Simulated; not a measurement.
According to the unnamed program at the PBEsol level (PAW), Ag in the fcc (Cu type) structure (Fm-3m) relaxes to a = 4.053 Å. Ag has 12 nearest neighbours from 2.87 Å (cuboctahedral).

Electronic character: metallic (no gap). Gap from PBEsol with spin–orbit coupling: none (metallic).

The bulk modulus is 118 GPa. The relaxed-ion elastic constants in GPa are C11 = 144, C12 = 107, C44 = 51.4. The elastic constants imply a Debye temperature near 233 K. The phonon dispersion is stable (no imaginary branch).

Measured, for comparison: a (Å) 4.062 [static lattice; 0 K; as given in Daniel Mejia-Rodriguez, S. B. Trickey, Physical review. B. (2018), arXiv:1807.09216] against 4.053; B₀ (GPa) 110 [static lattice; 0 K; as given in H. Levämäki, M. P. J. Punkkinen, K. Kokko et al., Physical Review B (2014), arXiv:1402.3671] against 118; C11 (GPa) 131 [0 K or low temperature; 0 K; as given in Changle Li, Song Lu, Levente Vitos, Scripta Materialia (2021), arXiv:2102.01972] against 144. The calculation is for a static lattice.

The cell was relaxed with PBEsol under the symmetry of its start. The run is not spin-polarised. As this level gives no gap, shear constants depend on the k-mesh and smearing (Fermi–Dirac, 0.1 eV here). As this level gives no gap, phonon frequencies hold no LO–TO term and depend on the k-mesh and smearing (Fermi–Dirac, 0.1 eV here). Scalar-relativistic: spin–orbit coupling is off unless named, which matters more the heavier the elements.

Potentials: the earlier of the program's two PAW sets. The files were generated under PBE; for other functionals the program regenerates the frozen cores, and for LDA and PBEsol the local potential too.
